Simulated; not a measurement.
# C4H6: single points with varied inputs

Aim: run C4H6 under a spread of inputs, and see what each costs and gives.

The runs use an electronic-structure code, Gaussian basis; the settings change from run to run.

**1. The geometry**

An earlier PBE0-D4 in a triple-zeta def2 set relaxation fixed the geometry.

SMILES `CC1C=C1`, 10 atoms, charge 0, spin multiplicity 1.

Atoms are counted from 1 here; the program's logs count them from 0.

Bond lengths: C1–C2 1.509 Å, C1–H5 1.094 Å, C1–H6 1.094 Å, C1–H7 1.093 Å, C2–C3 1.498 Å, C2–C4 1.498 Å, C2–H8 1.093 Å, C3–C4 1.290 Å, C3–H9 1.077 Å, C4–H10 1.077 Å. Angles: C2–C1–H5 111.2°, C2–C1–H6 111.2°, C2–C1–H7 110.8°, H5–C1–H6 107.4°, H5–C1–H7 108.0°, H6–C1–H7 108.0°, C1–C2–C3 121.9°, C1–C2–C4 121.9°, C1–C2–H8 113.3°, C3–C2–C4 51.0°, C3–C2–H8 117.6°, C4–C2–H8 117.6°, C2–C3–C4 64.5°, C2–C3–H9 146.1°, C4–C3–H9 149.4°, C2–C4–C3 64.5°, C2–C4–H10 146.1°, C3–C4–H10 149.4°.

**2. wB97M-V/cc-pVDZ**

This run has multiplicity 3, coordinates scaled by 1.05, the search for lower states set to off.

in.yaml

```yaml
crystal:
  periodic: [false, false, false]
  atoms:
    - {symbol: C, position_ang: [-1.001702, 0.683701, -0.563356]}
    - {symbol: C, position_ang: [-0.170020, -0.522782, 0.039155]}
    - {symbol: C, position_ang: [0.895152, -0.311065, 1.176378]}
    - {symbol: C, position_ang: [1.398873, -0.577271, -0.051947]}
    - {symbol: H, position_ang: [-1.287763, 0.485932, -1.658587]}
    - {symbol: H, position_ang: [-1.976581, 0.850257, 0.021748]}
    - {symbol: H, position_ang: [-0.394153, 1.656413, -0.525201]}
    - {symbol: H, position_ang: [-0.739229, -1.519629, 0.021767]}
    - {symbol: H, position_ang: [1.067146, -0.074991, 2.269220]}
    - {symbol: H, position_ang: [2.295428, -0.724114, -0.725922]}
basis:
  gaussian: {orbitals: cc-pVDZ}
magnetization: {spin_polarized: true, initial_magnetization: 2}
hamiltonian: {xc: {name: wB97M-V}}
scf: {lower_state_search: off}
output: {forces: true}
```

On the command line:

```sh
dft run in.yaml --threads 2 --pin off --events-out ev --progress --plain --max-ram 4352MiB
```

The log of the run (excerpt; [...] marks lines left out):

```text
Functional definition: wB97M-V
  name "wB97M-V"
  cite "Mardirossian & Head-Gordon, J. Chem. Phys. 144, 214110 (2016) doi:10.1063/1.4952647"
  cite "Becke, J. Chem. Phys. 107, 8554 (1997) doi:10.1063/1.475007"
  cite "Vydrov & Van Voorhis, J. Chem. Phys. 133, 244103 (2010) doi:10.1063/1.3521275"
  # Of w^i u^j: cxij and so on, Table III.
[...]
  gx(w, u) = 1 - cx + cx01*u + cx10*w
  gss(w, u) = css00 + css04*u^4 + css10*w + css20*w^2 + css43*w^4*u^3
  gos(w, u) = cos00 + cos10*w + (cos20 + cos21*u)*w^2 + (cos60 + cos61*u)*w^6
[...]
      + integral(e_c_pw_mod_opposite_spin*gos(b97_w_opposite, b97_u_opposite)) + vv10(b, c)
[...]
786 factors; integrals over basis functions are off by at most 1.1e-3 eV
276 factors; integrals over basis functions are off by at most 6.1e-6 eV
[...]
mean field -4236.62695336 eV, -155.6931688471 hartree, gradient 3.7e-6 eV, S^2 2.009275; 0 other end points of the search recorded, 0 dependent functions left out
[...]
reference -4236.62699216 eV, -155.6931702728 hartree; 16, 14 occupied and 70, 72 virtual orbitals, 786 factors
Total energy: -4236.62699216 eV, -155.6931702728 hartree
Atom 0 at    -1.001702     0.683701    -0.563356 Å, force     0.104941     0.217832    -0.004153 eV/Å
Atom 1 at    -0.170020    -0.522782     0.039155 Å, force     2.108563     0.335901     0.791956 eV/Å
Atom 2 at     0.895152    -0.311065     1.176378 Å, force    -4.011850     1.385241     6.285889 eV/Å
Atom 3 at     1.398873    -0.577271    -0.051947 Å, force     1.544033    -1.550856    -7.262001 eV/Å
Atom 4 at    -1.287763     0.485932    -1.658587 Å, force     0.448635     0.151193     1.387969 eV/Å
Atom 5 at    -1.976581     0.850257     0.021748 Å, force     1.283178    -0.290268    -0.647938 eV/Å
Atom 6 at    -0.394153     1.656413    -0.525201 Å, force    -0.742405    -1.274853    -0.027925 eV/Å
Atom 7 at    -0.739229    -1.519629     0.021767 Å, force     0.923369     1.130583     0.133652 eV/Å
Atom 8 at     1.067146    -0.074991     2.269220 Å, force    -0.320052    -0.321458    -1.570311 eV/Å
Atom 9 at     2.295428    -0.724114    -0.725922 Å, force    -1.338411     0.216684     0.912863 eV/Å
Dipole moment:    -0.057187     0.028260    -0.029573 e Å
Checks for a lower state left out: stability, starts, cluster_reference, orbital_swaps, neighbouring_geometries, increment
```

It took 6.5 s on 2 threads of Arm Neoverse V2, shared host.

Largest force 7.585 eV/Å, dipole 0.34 D, ⟨S²⟩ 2.009.

**3. PBE0-DH/pcseg-2**

This run has charge +1, multiplicity 2, coordinates scaled by 0.96, finite nuclei, high accuracy.

in.yaml

```yaml
crystal:
  periodic: [false, false, false]
  atoms:
    - {symbol: C, position_ang: [-0.915842, 0.625098, -0.515068]}
    - {symbol: C, position_ang: [-0.155447, -0.477972, 0.035799]}
    - {symbol: C, position_ang: [0.818424, -0.284402, 1.075546]}
    - {symbol: C, position_ang: [1.278970, -0.527791, -0.047494]}
    - {symbol: H, position_ang: [-1.177383, 0.444280, -1.516422]}
    - {symbol: H, position_ang: [-1.807160, 0.777377, 0.019884]}
    - {symbol: H, position_ang: [-0.360368, 1.514435, -0.480184]}
    - {symbol: H, position_ang: [-0.675867, -1.389375, 0.019901]}
    - {symbol: H, position_ang: [0.975676, -0.068563, 2.074716]}
    - {symbol: H, position_ang: [2.098677, -0.662047, -0.663701]}
basis:
  gaussian: {orbitals: pcseg-2, nuclear_model: gaussian}
total_charge: 1
magnetization: {spin_polarized: true, initial_magnetization: 1}
hamiltonian: {xc: {name: PBE0-DH}}
accuracy: high
```

Same command.

The log of the run (excerpt; [...] marks lines left out):

```text
Functional definition: PBE0-DH
  name "PBE0-DH"
  cite "Brémond & Adamo, J. Chem. Phys. 135, 024106 (2011) doi:10.1063/1.3604569"
  cite "Perdew, Burke & Ernzerhof, Phys. Rev. Lett. 77, 3865 (1996) doi:10.1103/PhysRevLett.77.3865"
[...]
3682 factors; integrals over basis functions are off by at most 3.1e-9 eV
[...]
mean field -4226.97073085 eV, -155.3383092149 hartree, gradient 6.5e-8 eV, S^2 0.754663; 2 other end points of the search recorded, 0 dependent functions left out
4 core orbitals not correlated: weight in the atoms' cores, before any rotation towards them, 1.000 or more for the frozen orbitals, at most 0.000 for the correlated occupied ones
reference -4226.97073318 eV, -155.3383093008 hartree; 11, 10 occupied and 189, 190 virtual orbitals, 3682 factors
second order -19.88561670 eV of doubles, -0.00000000 eV of singles
Total energy: -4229.45643527 eV, -155.4296571677 hartree
```

Run time: 28 s. Hardware: 2 threads of Arm Neoverse V2, shared host; peak memory 1.3 GiB.

⟨S²⟩ 0.755.

**4. MP2/cc-pVTZ**

in.yaml

```yaml
crystal:
  periodic: [false, false, false]
  atoms:
    - {symbol: C, position_ang: [-0.954002, 0.651144, -0.536529]}
    - {symbol: C, position_ang: [-0.161924, -0.497888, 0.037291]}
    - {symbol: C, position_ang: [0.852525, -0.296252, 1.120360]}
    - {symbol: C, position_ang: [1.332260, -0.549782, -0.049473]}
    - {symbol: H, position_ang: [-1.226441, 0.462792, -1.579606]}
    - {symbol: H, position_ang: [-1.882458, 0.809768, 0.020712]}
    - {symbol: H, position_ang: [-0.375383, 1.577536, -0.500191]}
    - {symbol: H, position_ang: [-0.704028, -1.447266, 0.020730]}
    - {symbol: H, position_ang: [1.016329, -0.071420, 2.161162]}
    - {symbol: H, position_ang: [2.186122, -0.689632, -0.691355]}
basis:
  gaussian: {orbitals: cc-pVTZ}
hamiltonian: {xc: {name: HF}}
correlation: {method: mp2}
output: {forces: true}
```

Same command.

The log of the run (excerpt; [...] marks lines left out):

```text
Functional definition: HF
  name "HF"
  cite "Fock, Z. Phys. 61, 126 (1930) doi:10.1007/BF01340294"
  parent pbe
[...]
1141 factors; integrals over basis functions are off by at most 1.1e-3 eV
[...]
mean field -4215.47861349 eV, -154.9159816917 hartree, gradient 1.8e-6 eV, S^2 0.000000; 0 other end points of the search recorded, 0 dependent functions left out
4 core orbitals not correlated: weight in the atoms' cores, before any rotation towards them, 1.000 or more for the frozen orbitals, at most 0.000 for the correlated occupied ones
reference -4215.47861349 eV, -154.9159816917 hartree; 11, 11 occupied and 189, 189 virtual orbitals, 1141 factors
second order -17.99329391 eV of doubles, -0.00000000 eV of singles
[...]
Total energy: -4233.47190740 eV, -155.5772230466 hartree
Atom 0 at    -0.954002     0.651144    -0.536529 Å, force    -0.107942     0.178807    -0.083076 eV/Å
Atom 1 at    -0.161924    -0.497888     0.037291 Å, force    -0.417733    -0.245808    -0.117995 eV/Å
Atom 2 at     0.852525    -0.296252     1.120360 Å, force    -0.158826     0.230025     0.989803 eV/Å
Atom 3 at     1.332260    -0.549782    -0.049473 Å, force     0.586887    -0.164035    -0.828569 eV/Å
Atom 4 at    -1.226441     0.462792    -1.579606 Å, force     0.041346     0.013589     0.114919 eV/Å
Atom 5 at    -1.882458     0.809768     0.020712 Å, force     0.109421    -0.022474    -0.051198 eV/Å
Atom 6 at    -0.375383     1.577536    -0.500191 Å, force    -0.038305    -0.100691     0.006148 eV/Å
Atom 7 at    -0.704028    -1.447266     0.020730 Å, force     0.104948     0.123280     0.016353 eV/Å
Atom 8 at     1.016329    -0.071420     2.161162 Å, force    -0.026429    -0.024032    -0.104760 eV/Å
Atom 9 at     2.186122    -0.689632    -0.691355 Å, force    -0.093367     0.011339     0.058374 eV/Å
Dipole moment:     0.073422     0.003069     0.029447 e Å
```

It took 5.5 s on 2 threads of Arm Neoverse V2, shared host; peak memory 0.54 GiB.

Largest force 1.029 eV/Å, dipole 0.38 D.

**5. rPW86-PBE/aug-pcseg-2**

This run has D4 dispersion, high accuracy.

in.yaml: that of step 4 with these lines changed.

```diff
@@ -14,5 +14,4 @@
 basis:
-  gaussian: {orbitals: cc-pVTZ}
-hamiltonian: {xc: {name: HF}}
-correlation: {method: mp2}
-output: {forces: true}
+  gaussian: {orbitals: aug-pcseg-2}
+hamiltonian: {xc: {name: rPW86-PBE}, dispersion: d4}
+accuracy: high
```

Same command.

The log of the run:

```text
Functional definition: rPW86-PBE
  name "rPW86-PBE"
  cite "Murray, Lee & Langreth, J. Chem. Theory Comput. 5, 2754 (2009) doi:10.1021/ct900365q"
  cite "Perdew, Burke & Ernzerhof, Phys. Rev. Lett. 77, 3865 (1996) doi:10.1103/PhysRevLett.77.3865"
  parent pbe
  exchange = rpw86_x
  correlation = pbe_c
4656 factors; integrals over basis functions are off by at most 3.3e-9 eV
mean field evaluation 1: about -4238.1157 eV, gradient 8.3e1 eV
mean field evaluation 2: about -4185.1491 eV, gradient 1.6e2 eV
mean field evaluation 4: about -4254.4512 eV, gradient 1.5e1 eV
mean field evaluation 8: about -4254.9350 eV, gradient 2.9e-1 eV
mean field evaluation 16: about -4254.9352 eV, gradient 9.2e-6 eV
mean field -4254.93523234 eV, -156.3659856899 hartree, gradient 2.8e-8 eV, S^2 0.000000; 0 other end points of the search recorded, 0 dependent functions left out
reference -4254.93525368 eV, -156.3659864740 hartree; 15, 15 occupied and 307, 307 virtual orbitals, 4656 factors
Total energy: -4255.11260875 eV, -156.3725041527 hartree
```

Run time: 53 s. Hardware: 2 threads of Arm Neoverse V2, shared host; peak memory 3.1 GiB.

**6. CAM-B3LYP/ANO-RCC-VTZP**

Options: atoms shaken by 0.15 Å.

in.yaml

```yaml
crystal:
  periodic: [false, false, false]
  atoms:
    - {symbol: C, position_ang: [-0.943673, 0.432624, -0.659660]}
    - {symbol: C, position_ang: [0.209920, -0.306928, 0.154145]}
    - {symbol: C, position_ang: [0.844379, -0.355558, 1.231225]}
    - {symbol: C, position_ang: [1.348861, -0.462309, -0.150239]}
    - {symbol: H, position_ang: [-1.391126, 0.559870, -1.375269]}
    - {symbol: H, position_ang: [-1.830338, 0.786757, -0.023775]}
    - {symbol: H, position_ang: [-0.439833, 1.610203, -0.478796]}
    - {symbol: H, position_ang: [-0.769801, -1.309003, 0.010861]}
    - {symbol: H, position_ang: [0.949521, -0.199910, 2.201718]}
    - {symbol: H, position_ang: [2.248405, -0.850248, -0.761590]}
basis:
  gaussian: {orbitals: ANO-RCC-VTZP}
hamiltonian: {xc: {name: CAM-B3LYP}}
```

Launched as before.

The log of the run (excerpt; [...] marks lines left out):

```text
Functional definition: CAM-B3LYP
  name "CAM-B3LYP"
  cite "Yanai, Tew & Handy, Chem. Phys. Lett. 393, 51 (2004) doi:10.1016/j.cplett.2004.06.011"
  cite "Iikura, Tsuneda, Yanai & Hirao, J. Chem. Phys. 115, 3540 (2001) doi:10.1063/1.1383587"
  cite "Becke, Phys. Rev. A 38, 3098 (1988) doi:10.1103/PhysRevA.38.3098"
  cite "Lee, Yang & Parr, Phys. Rev. B 37, 785 (1988) doi:10.1103/PhysRevB.37.785"
  cite "Vosko, Wilk & Nusair, Can. J. Phys. 58, 1200 (1980) doi:10.1139/p80-159"
[...]
  # Exact exchange under (alpha + beta erf(omega r))/r, Becke's under what is left of 1/r.
[...]
1190 factors; their error is unknown
411 factors; integrals over basis functions are off by at most 1.3e-5 eV
[...]
mean field -4234.38395423 eV, -155.6107401493 hartree, gradient 1.8e-5 eV, S^2 0.000000; 0 other end points of the search recorded, 0 dependent functions left out
reference -4234.38410415 eV, -155.6107456590 hartree; 15, 15 occupied and 189, 189 virtual orbitals, 1190 factors
Total energy: -4234.38410415 eV, -155.6107456590 hartree
Relativity: scalar
```

It took 7 s on 2 threads of Arm Neoverse V2, shared host; peak memory 0.47 GiB.

(Part 1 of 2 ends here.)
